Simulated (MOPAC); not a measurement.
A run for MOPAC: AM1 on C2H3N (SMILES CC#N), a point of a bond scan (R = 1.745 Å).

```
AM1 1SCF PRECISE CHARGE=0 THREADS=1
C2H3N

C     -1.17369403 1     0.01011984 1    -0.01999254 1
C      0.57126699 1    -0.00492559 1     0.00973088 1
N      1.72040562 1    -0.01483371 1     0.02930514 1
H     -1.54391131 1    -0.74150014 1    -0.71755971 1
H     -1.56810199 1    -0.20775440 1     0.97276452 1
H     -1.53551495 1     0.98932653 1    -0.33437015 1
```

Program output:

```
*******************************************************************************
 **                                                                           **
 **                              MOPAC v23.2.5                                **
 **                                                                           **
 *******************************************************************************
 ** MOPAC's Digital Object Identifier: https://doi.org/10.5281/zenodo.6511958 **
 **                                                                           **
 ** Please cite the open-source release paper for use of this MOPAC version:  **
 ** J. E. Moussa and J. J. P. Stewart (2026)                                  **
 ** MOPAC: An open-source semiempirical molecular orbital program             **
 ** J. Open Source Softw., 11(119), 8025, https://doi.org/10.21105/joss.08025 **
 *******************************************************************************

                              AM1 CALCULATION RESULTS

 *******************************************************************************
 *  AM1        - The AM1 Hamiltonian to be used
 *
 *
 *
 *                 CHARGE ON SYSTEM = 0
 *
 *
 *
 *  PRECISE    - TIGHTER CRITERIA TO BE USED
 *  1SCF       - DO 1 SCF AND THEN STOP
 *  THREADS=1  - MULTI-THREADING NOT USED
 *  T=         - A TIME OF 172800.0 SECONDS REQUESTED
 *  DUMP=N     - RESTART FILE WRITTEN EVERY 7200.0 SECONDS REQUESTED
 *******************************************************************************
AM1 1SCF PRECISE CHARGE=0 THREADS=1
 C2H3N

   ATOM   CHEMICAL          X               Y               Z
  NUMBER   SYMBOL      (ANGSTROMS)     (ANGSTROMS)     (ANGSTROMS)

     1       C         -1.17369403  *   0.01011984  *  -0.01999254  *
     2       C          0.57126699  *  -0.00492559  *   0.00973088  *
     3       N          1.72040562  *  -0.01483371  *   0.02930514  *
     4       H         -1.54391131  *  -0.74150014  *  -0.71755971  *
     5       H         -1.56810199  *  -0.20775440  *   0.97276452  *
     6       H         -1.53551495  *   0.98932653  *  -0.33437015  *



          CARTESIAN COORDINATES

    NO.       ATOM           X           Y           Z

     1         C         -1.1737      0.0101     -0.0200
     2         C          0.5713     -0.0049      0.0097
     3         N          1.7204     -0.0148      0.0293
     4         H         -1.5439     -0.7415     -0.7176
     5         H         -1.5681     -0.2078      0.9728
     6         H         -1.5355      0.9893     -0.3344

  H: (AM1): M.J.S. DEWAR ET AL, J. AM. CHEM. SOC. 107 3902-3909 (1985)
  C: (AM1): M.J.S. DEWAR ET AL, J. AM. CHEM. SOC. 107 3902-3909 (1985)
  N: (AM1): M.J.S. DEWAR ET AL, J. AM. CHEM. SOC. 107 3902-3909 (1985)

           Empirical Formula: C2 H3 N  =     6 atoms



      MOLECULAR POINT GROUP   :   C3v


      RHF CALCULATION, NO. OF DOUBLY OCCUPIED LEVELS = 8


 -------------------------------------------------------------------------------
 AM1 1SCF PRECISE CHARGE=0 THREADS=1
 C2H3N



     1SCF WAS SPECIFIED, SO BFGS WAS NOT USED
     SCF FIELD WAS ACHIEVED


                              AM1 CALCULATION
                                                       MOPAC v23.2.5 Linux




          FINAL HEAT OF FORMATION =         52.05401 KCAL/MOL =     217.79399 KJ/MOL


          COSMO AREA              =         84.80 SQUARE ANGSTROMS
          COSMO VOLUME            =         65.97 CUBIC ANGSTROMS

          IONIZATION POTENTIAL    =         13.001421 EV
          HOMO LUMO ENERGIES (EV) =        -13.001  1.424
          NO. OF FILLED LEVELS    =          8
          MOLECULAR WEIGHT        =         41.0524         POINT GROUP:  C3v

          MOLECULAR DIMENSIONS (Angstroms)

            Atom       Atom       Distance
            H     5    N     3     3.42660
            H     6    H     4     1.77276
            N     3    H     4     1.46517


          SCF CALCULATIONS        =          1





   ATOM   CHEMICAL          X               Y               Z
  NUMBER   SYMBOL      (ANGSTROMS)     (ANGSTROMS)     (ANGSTROMS)

     1       C         -1.17369403  *   0.01011984  *  -0.01999254  *
     2       C          0.57126699  *  -0.00492559  *   0.00973088  *
     3       N          1.72040562  *  -0.01483371  *   0.02930514  *
     4       H         -1.54391131  *  -0.74150014  *  -0.71755971  *
     5       H         -1.56810199  *  -0.20775440  *   0.97276452  *
     6       H         -1.53551495  *   0.98932653  *  -0.33437015  *

                             CARTESIAN COORDINATES

   1    C       -1.173694030     0.010119840    -0.019992540
   2    C        0.571266990    -0.004925590     0.009730880
   3    N        1.720405620    -0.014833710     0.029305140
   4    H       -1.543911310    -0.741500140    -0.717559710
   5    H       -1.568101990    -0.207754400     0.972764520
   6    H       -1.535514950     0.989326530    -0.334370150


           Empirical Formula: C2 H3 N  =     6 atoms



      MOLECULAR POINT GROUP   :   C3v


                  EIGENVALUES
 -36.29820 -29.84105 -18.07460 -14.87895 -14.87895 -13.10009 -13.00142 -13.00142
   1.42413   2.12310   2.12310   3.81867   3.81867   4.08755   6.75233


              NET ATOMIC CHARGES AND DIPOLE CONTRIBUTIONS

  ATOM NO.   TYPE          CHARGE      No. of ELECS.   s-Pop       p-Pop
    1          C          -0.048804        4.0488     1.23412     2.81468
    2          C          -0.181261        4.1813     1.37264     2.80862
    3          N          -0.062709        5.0627     1.81902     3.24369
    4          H           0.097591        0.9024     0.90241
    5          H           0.097591        0.9024     0.90241
    6          H           0.097591        0.9024     0.90241
 DIPOLE           X         Y         Z       TOTAL
 POINT-CHG.    -2.919     0.025    -0.050     2.919
 HYBRID        -0.500     0.004    -0.009     0.500
 SUM           -3.418     0.029    -0.058     3.419


          ATOMIC ORBITAL ELECTRON POPULATIONS

     Atom    s        px        py        pz
    1  C   1.23412   0.75052   1.03211   1.03205
    2  C   1.37264   0.94869   0.92997   0.92997
    3  N   1.81902   1.09224   1.07572   1.07573
    4  H   0.90241
    5  H   0.90241
    6  H   0.90241

 **********************
 *                    *
 * JOB ENDED NORMALLY *
 *                    *
 **********************




 == MOPAC DONE ==
```

The run finished.

Cost: around 0.03 core-seconds (rough).
